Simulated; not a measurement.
# Computed properties of La2O3

La₂O₃:
```yaml
crystal:
  lattice:
    - [3.94053, 0.00000, 0.00000]
    - [-1.97027, 3.41260, 0.00000]
    - [0.00000, 0.00000, 6.18801]
  atoms:
    - { symbol: La, position: [0.66667, 0.33333, 0.75263] }
    - { symbol: La, position: [0.33333, 0.66667, 0.24737] }
    - { symbol: O, position: [0.66667, 0.33333, 0.35469] }
    - { symbol: O, position: [0.33333, 0.66667, 0.64531] }
    - { symbol: O, position: [0.00000, 0.00000, 0.00000] }
```

Space group P-3m1 (No. 164), La2O3 or Ni2Al3 type; conventional cell a = 3.9405 Å, b = 3.9405 Å, c = 6.1880 Å, α = 90.00°, β = 90.00°, γ = 120.00°.

Method: DFT-PBE with PAW potentials. Structure relaxed to zero pressure with the same functional. Other levels are named where they apply.

Cell and energy:

| Item | Result |
|---|---|
| Volume per atom | 16.64 Å³ |
| Density | 6.50 g/cm³ |
| Formation energy from the elements (no fitted shifts) | -3.38 eV/atom |

Electronic structure:

| Item | Value |
|---|---|
| Band gap | 3.83 eV (indirect) |
| Valence-band maximum | on the H–A line, 26 % of the way from H |
| Conduction-band minimum | at M (3 equivalent valleys) |
| Smallest direct gap on the standard path | 3.97 eV |
| Electron effective mass | 0.74, 2.4, 4.5 mₑ (principal values) |
| Electron effective mass with spin–orbit coupling | 0.74, 2.4, 4.4 mₑ (principal values) |
| Hole effective mass | 1.3, 1.4, 5.0 mₑ (principal values) |
| Hole effective mass with spin–orbit coupling | 1.1, 3.0, 4.5 mₑ (principal values) |
| Gap with spin–orbit coupling | 3.82 eV |

Mechanics:

| Quantity | Value |
|---|---|
| Bulk modulus (Birch–Murnaghan fit) | 108 GPa |
| Pressure derivative B′ | 3.7 |

Measured values beside these (the calculation is for a static lattice, so differences also hold thermal and zero-point effects unless the basis says static lattice):

| quantity | measured | PBE | basis and source |
|---|---|---|---|
| gap (eV) | 5.50 | 3.83 (3.82 with spin–orbit coupling) | optical gap; temperature not stated; phase assumed; as given in arXiv:1208.0503 |
| a (Å) | 3.934 | 3.941 | room temperature; 300 K; as given in Juan A. Santana, Jaron T. Krogel, Paul R. C. Kent et al., The Journal of Chemical Physics (2016), arXiv:1608.06321 |
| c (Å) | 6.130 | 6.188 | temperature not stated; as given in arXiv:1107.4261 |
| B₀ (GPa) | 113 | 108 | room temperature; 300 K; as given in Juan A. Santana, Jaron T. Krogel, Paul R. C. Kent et al., The Journal of Chemical Physics (2016), arXiv:1608.06321 |
| ΔH_f (eV/atom) | -3.72 | -3.38 | room temperature; 298 K; as given in Yubo Zhang, Daniil A. Kitchaev, Julia Yang et al., npj Computational Materials (2018), doi:10.1038/s41524-018-0065-z |

Symmetry was held in the PBE relaxation. The references are the lowest solids computed at this level, not always the standard phases (solids in place of the gases). Scalar-relativistic: spin–orbit coupling is off unless named, which matters more the heavier the elements.

Potentials: the earlier of the program's two PAW sets.
